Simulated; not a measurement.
TiRh (L1₀ or tetragonal B2, P4/mmm), the unnamed program at the r²SCAN level (PAW), all energies at zero smearing, with the estimated change up to a 700 eV cutoff added, with one set of potentials and settings (totals compare only within such a set). Cell of 2 atoms (1 Ti, 1 Rh): -8921.238 eV.

```tsv
element	reference phase	E (eV/atom)
Ti	P6/mmm, 3 atoms in the cell	-2504.3896
Rh	Fm-3m, 1 atoms in the cell	-6415.2735
```

Formation energy per atom, worked out: (-8921.238 − 1×(-2504.3896) − 1×(-6415.2735))/2 = -0.788 eV/atom (-76 kJ per mol of atoms), at 0 K, without zero-point energy or fitted corrections.

Measured, for comparison: ΔH_f (eV/atom) -0.77 [room temperature; 298 K; as given in Amanda Wang, Ryan Kingsbury, Matthew McDermott et al., Scientific Reports (2021), doi:10.1038/s41598-021-94550-5] against -0.79. The calculation is for a static lattice.

The first step of the workflow began from a Materials Project structure, measured or hypothetical; the Crystallography Open Database files this formula in space group No. 123, but the cells were not matched. Its standing as an ambient phase is unchecked. The cell was relaxed with r²SCAN under the symmetry of its start; its stability against distortions is not shown here. The run is not spin-polarised. The references are the lowest solids computed at this level, not always the standard phases.

Potentials: the later of the program's two PAW sets.
